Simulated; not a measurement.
Chalcopyrite AgAlS2 was calculated with PBE-D4 (PAW).

Settings: plane-wave cutoff 520 eV, 8×8×8 k mesh, Fermi–Dirac smearing 0.01 eV, no spin polarisation, scalar-relativistic PAW data made under PBE.

Cell (relaxed at this level):

```xyz
8
Lattice="-2.8392 2.8392 5.1641 2.8392 -2.8392 5.1641 2.8392 2.8392 -5.1641" Properties=species:S:1:pos:R:3 pbc="T T T"
Al     0.0000     0.0000     5.1641
Al     2.8392     0.0000     2.5821
Ag     0.0000     0.0000     0.0000
Ag     0.0000     2.8392     2.5821
S      1.1848     1.4196     6.4552
S      1.4196    -1.1848     3.8731
S      1.6544     1.4196     1.2910
S      1.4196     4.0239    -1.2910
```

Task: Give the computed bulk modulus, band gap and pressure derivative B′ of the bulk modulus.

Result: 
- bulk modulus: 71.4 GPa
- band gap: 1.99 eV
- pressure derivative B′ of the bulk modulus: 4.7

Measured, for comparison: band gap 3.6 eV (temperature not stated, not corrected to a static lattice, direct or pseudo-direct at Γ; as tabulated in Ghosh et al. (2024), arXiv:2401.16805).

Note: the bulk modulus comes from volumes at which shape and atoms were relaxed.

Spin–orbit coupling is not included.

The result took about 14 core-minutes (a rough figure).
